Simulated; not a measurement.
System: rock-salt RbF. Method: r²SCAN+rVV10 (plane waves, PAW).

Numerical settings: plane-wave cutoff 560 eV, 10×10×10 k mesh, Fermi–Dirac smearing 0.01 eV, scalar-relativistic PAW data made under PBE.

Pressure at four volumes; x = ln(V/21.810 Å³). One pressure is withheld.

| V (Å³/atom) | x | P (GPa) |
|---|---|---|
| 20.501 | -0.0619 | ? |
| 20.937 | -0.0409 | 1.489 |
| 21.810 | 0.0000 | -0.003 |
| 23.118 | 0.0582 | -1.656 |

**Question.** Pass a parabola P(x) through the three rows shown, estimate the bulk modulus and its pressure derivative near zero pressure, and predict the withheld pressure.

**Answer.** Slopes between the rows: (-0.003 − (1.489))/(0.0000 − (-0.0409)) = -36.48 and (-1.656 − (-0.003))/(0.0582 − (0.0000)) = -28.40 GPa. Their difference over the span 0.0991 is c = 8.08/0.0991 = 81.5 GPa, so P(x) = 1.489 + (-36.48)(x − (-0.0409)) + 81.5 (x − (-0.0409))(x − (0.0000)). At the middle row B = −dP/dx = −[-36.48 + 81.5 × 0.0409] = 33.1 GPa, and B′ = dB/dP = 2c/B = 4.9. At x = -0.0619 the parabola gives 2.361 GPa; the run gives 2.382 GPa. The Birch–Murnaghan fit to the energies at all volumes has B0 = 32.9 GPa and B′ = 5.1.

Measured, for comparison: bulk modulus 30.1 GPa (4 K, zero-point motion not removed; as tabulated in Doll and Stoll (1998), arXiv:cond-mat/9801031). Computed (rounded) less measured: bulk modulus +9 %.
